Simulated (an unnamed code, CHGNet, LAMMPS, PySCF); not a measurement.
# Rock-salt LiF, cohesive energy

Reference value: 4.46 eV/atom (measured, static lattice: zero-point vibration energy added; as tabulated in Mejia-Rodriguez and Trickey (2018), arXiv:1807.09216).

```csv
level (code),value (eV/atom),cell (Å³/atom),error (eV/atom)
EIM (LAMMPS),4.43,8.11,-0.03
CHGNet-r²SCAN,4.51,7.86,+0.05
LDA (unnamed code),4.93,7.47,+0.47
PBE (PySCF),4.32 ± 0.04,8.40,-0.14
Hartree–Fock (PySCF),3.38 ± 0.05,7.89,-1.08
MP2 (PySCF),4.58 ± 0.1,8.20,+0.12
CCSD(T) (PySCF),4.47 ± 0.1,8.08,+0.01
```

Leaving aside EIM (such potentials are often fitted to it), CHGNet-r²SCAN (doubt noted below): Closest of the ranked levels: CCSD(T) (+0.01 eV/atom). Farthest off among them: Hartree–Fock (-1.08 eV/atom). Within 0.2 eV/atom: PBE, MP2, CCSD(T).

A ± on a computed value is a rough bar: the spread of its extrapolation, a floor set from checks against published values, or a statistical error. CHGNet-r²SCAN: free atoms can lie outside what these potentials were trained on. Each level is taken at its own relaxed cell. The unnamed code's density-functional and Hartree–Fock values are scalar-relativistic unless marked +SOC, with PAW data made under PBE.

Empirical potentials (EIM) are fitted to chosen data: where that held the value shown, agreement is built in, and what lay outside the fit can be far off. Machine-learned potentials (CHGNet-r²SCAN) are trained on DFT data: a solid inside that data is no test of them.

Differences are worked out from the printed values.

The unnamed code is an electronic-structure program.
